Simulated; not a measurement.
For antiferromagnetic bcc Cr, r²SCAN-D4 (plane waves, PAW) gives:

```
Item                              Value
------------------------------  -------
equilibrium lattice constant a  2.947 Å
magnetic moment                 2.45 μB
```

Task: What does HSE06 (plane waves, PAW) give for the same quantities?

Result: 
- lattice constant a: 3.056 Å (grows by 3.7 %)
- magnetic moment: 3.22 μB (increases by 0.77 μB)

For comparison: lattice constant a 2.877 Å (measured, corrected for temperature and zero-point phonon effects; as tabulated in Levämäki et al. (2014), arXiv:1402.3671).

Changes are worked out from the printed values.

Unless a cell is named, each level is at its own relaxed cell (r²SCAN-D4 12.79, HSE06 14.27 Å³/atom).

Spin-polarised runs: r²SCAN-D4 (opposed moments), HSE06 (opposed moments).

Caveats: the HSE06 cell is over a tenth larger in volume than the measured one, in the same bcc structure and with a large antiferromagnetic moment; the commensurate order stands in for chromium's spin-density wave, and the size of the moments varies much between levels (r²SCAN-D4, HSE06). The program's density-functional and Hartree–Fock values are scalar-relativistic unless marked +SOC, with PAW data made under PBE.
